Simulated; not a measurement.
# CHAlO (quintet): correlated methods under varied settings, part 2 of 2

Gaussian basis; the settings change from run to run. Earlier steps stand in the parts before.

### 9 BCCD on UHF/cc-pVDZ

File in.yaml:

```yaml
crystal:
  periodic: [false, false, false]
  atoms:
    - {symbol: C, position_ang: [0.000000, 0.000000, -2.516875]}
    - {symbol: Al, position_ang: [0.000000, 0.000000, -0.575575]}
    - {symbol: O, position_ang: [0.000000, 0.000000, 1.072125]}
    - {symbol: H, position_ang: [0.000000, 0.000000, 2.020325]}
basis:
  gaussian: {orbitals: cc-pVDZ}
magnetization: {spin_polarized: true, initial_magnetization: 4}
correlation: {method: bccd, electrons: outside_noble_gas}
scf: {lower_state_search: off}
```

Started as:

```sh
> dft run in.yaml --threads 1 --pin off --events-out ev --progress --plain --max-ram 2393MiB
```

The program printed:

```text
Functional definition: HF
  name "HF"
  cite "Fock, Z. Phys. 61, 126 (1930) doi:10.1007/BF01340294"
  parent pbe
  exchange = exact_x
  correlation = 0
these checks for a lower state are left out or cut short: stability, starts, cluster_reference, orbital_swaps, neighbouring_geometries, increment
486 factors; integrals over basis functions are off by at most 1.4e-3 eV
mean field evaluation 1: about -9659.0196 eV, gradient 2.4e1 eV
mean field evaluation 2: about -9659.0236 eV, gradient 2.4e1 eV
mean field evaluation 4: about -9661.7944 eV, gradient 2.8e0 eV
mean field evaluation 8: about -9661.9861 eV, gradient 1.6e-1 eV
mean field -9661.98698451 eV, -355.0714725506 hartree, gradient 1.8e-6 eV, S^2 6.010433; 0 other end points of the search recorded, 0 dependent functions left out
7 core orbitals not correlated: weight in the atoms' cores, before any rotation towards them, 1.000 or more for the frozen orbitals, at most 0.000 for the correlated occupied ones
reference -9661.98698451 eV, -355.0714725506 hartree; 9, 5 occupied and 35, 39 virtual orbitals, 486 factors
second order -7.97833309 eV of doubles, -0.00000000 eV of singles
cycle   1  -8.29404014 eV  change   -3.2e-1 eV  update   8.7e-2
cycle   2  -8.51944182 eV  change   -2.3e-1 eV  update   3.4e-2
cycle   3  -8.60992845 eV  change   -9.0e-2 eV  update   2.4e-2
cycle   4  -8.60450360 eV  change    5.4e-3 eV  update   9.8e-3
cycle   5  -8.59924667 eV  change    5.3e-3 eV  update   4.8e-3
cycle   6  -8.60104341 eV  change   -1.8e-3 eV  update   1.8e-3
cycle   7  -8.60125750 eV  change   -2.1e-4 eV  update   6.5e-4
cycle   8  -8.60142490 eV  change   -1.7e-4 eV  update   2.5e-4
cycle   9  -8.60155209 eV  change   -1.3e-4 eV  update   9.4e-5
cycle  10  -8.60154256 eV  change    9.5e-6 eV  update   4.2e-5
cycle  11  -8.60155166 eV  change   -9.1e-6 eV  update   1.6e-5
Total energy: -9670.58853616 eV, -355.3875737437 hartree
Checks for a lower state left out: stability, starts, cluster_reference, orbital_swaps, neighbouring_geometries, increment
```

Run time: 1 s. Hardware: 1 thread of Arm Neoverse V2, shared host.

From the report: ⟨S²⟩ of the determinant 6.010 (pure quintet: 6.00); correlation -8.6016 eV; largest double amplitude 0.04.

### 10 BCCD on ROHF/def2-SVP

in.yaml: that of step 9 with these lines changed.

```diff
@@ -8,5 +8,4 @@
 basis:
-  gaussian: {orbitals: cc-pVDZ}
-magnetization: {spin_polarized: true, initial_magnetization: 4}
-correlation: {method: bccd, electrons: outside_noble_gas}
-scf: {lower_state_search: off}
+  gaussian: {orbitals: def2-SVP}
+magnetization: {spin_polarized: false, initial_magnetization: 4}
+correlation: {method: bccd, electrons: valence}
```

Launched as before.

The program printed:

```text
Functional definition: HF
  name "HF"
  cite "Fock, Z. Phys. 61, 126 (1930) doi:10.1007/BF01340294"
  parent pbe
  exchange = exact_x
  correlation = 0
485 factors; integrals over basis functions are off by at most 9.9e-4 eV
mean field evaluation 1: about -9654.0897 eV, gradient 3.5e1 eV
mean field evaluation 2: about -9654.0970 eV, gradient 3.5e1 eV
mean field evaluation 4: about -9657.2676 eV, gradient 2.4e0 eV
mean field evaluation 8: about -9657.3551 eV, gradient 1.5e-1 eV
mean field evaluation 16: about -9655.9349 eV, gradient 2.6e1 eV
mean field evaluation 32: about -9645.7069 eV, gradient 3.1e1 eV
mean field evaluation 64: about -9655.5989 eV, gradient 1.6e-2 eV
mean field evaluation 96: about -9648.6940 eV, gradient 1.5e-1 eV
mean field evaluation 128: about -9655.5989 eV, gradient 1.8e-2 eV
mean field -9657.35560229 eV, -354.9012723934 hartree, gradient 2.7e-6 eV, S^2 6.000000; 3 other end points of the search recorded, 0 dependent functions left out
determinant -9657.35560229 eV, -354.9012723934 hartree, with singles and doubles -9665.92712226 eV, -355.2162699425 hartree
determinant -9655.59888674 eV, -354.8367142877 hartree, with singles and doubles -9663.96849014 eV, -355.1442915394 hartree
7 core orbitals not correlated: weight in the atoms' cores, before any rotation towards them, 1.000 or more for the frozen orbitals, at most 0.000 for the correlated occupied ones
reference -9657.35560229 eV, -354.9012723934 hartree; 9, 5 occupied and 35, 39 virtual orbitals, 485 factors
second order -7.90759822 eV of doubles, -0.05023866 eV of singles
cycle   1  -8.54855574 eV  change    2.3e-2 eV  update   1.1e-2
cycle   2  -8.55141616 eV  change   -2.9e-3 eV  update   3.7e-3
cycle   3  -8.55194444 eV  change   -5.3e-4 eV  update   1.9e-3
cycle   4  -8.55071797 eV  change    1.2e-3 eV  update   8.2e-4
cycle   5  -8.55126982 eV  change   -5.5e-4 eV  update   4.3e-4
cycle   6  -8.55140048 eV  change   -1.3e-4 eV  update   1.7e-4
cycle   7  -8.55139314 eV  change    7.3e-6 eV  update   5.4e-5
cycle   8  -8.55139584 eV  change   -2.7e-6 eV  update   1.9e-5
cycle   9  -8.55139879 eV  change   -2.9e-6 eV  update   6.7e-6
Total energy: -9665.90700108 eV, -355.2155305025 hartree
```

Run time: 2.2 s. Hardware: 1 thread of Arm Neoverse V2, shared host.

From the report: correlation -8.5514 eV; largest double amplitude 0.04.

### 11 All runs side by side

Where basis and cores are those of an earlier UCCSDT(Q)/cc-pVDZ run (-9670.8920 eV), and the state is the same kind, the miss against it is given. † marks a result that the program doubts.

```tsv
level	correlated	functions	energy (eV)	from UCCSDT(Q) (meV)	time
CCSDT(Q)/B on UHF/STO-3G (beside a point charge)	outside noble gas	20	-9541.4110		11 s
BCCD(T)/STO-3G (on B3LYP orbitals)	all	20	-9541.5179		2.2 s
CASCI(10,8)/STO-3G †		20	-9538.9931		0.09 s
CISD/6-31G	valence	33	-9665.2035		9.5 s
MRCISD+Q(6,8)/STO-3G	outside noble gas	20	-9541.2607		2.4 s
BCCD(T) on ROHF/def2-SVP	valence	51	-9666.1473		3.1 s
BCCD on ROHF/cc-pVDZ	valence	51	-9670.5871	304.9	4.3 s
BCCD on UHF/cc-pVDZ	outside noble gas	51	-9670.5885	303.5	1 s
BCCD on ROHF/def2-SVP	valence	51	-9665.9070		2.2 s
```

### 12 Results

The summary covers parts 1 to 2.

| quantity | value |
| --- | --- |
| runs | 9 |
| quickest | CASCI(10,8)/STO-3G †, 0.09 s |
| slowest | CCSDT(Q)/B on UHF/STO-3G (beside a point charge), 11 s |

**Reading.** Total energies in different bases, with other cores or another treatment of relativity can't be set against each other. CCSDT(Q)/B on UHF/STO-3G (beside a point charge) took 117 times as long as CASCI(10,8)/STO-3G †; the jobs differ in more than the method. Among the correlated runs with a miss given, it spans +303 to +305 meV.
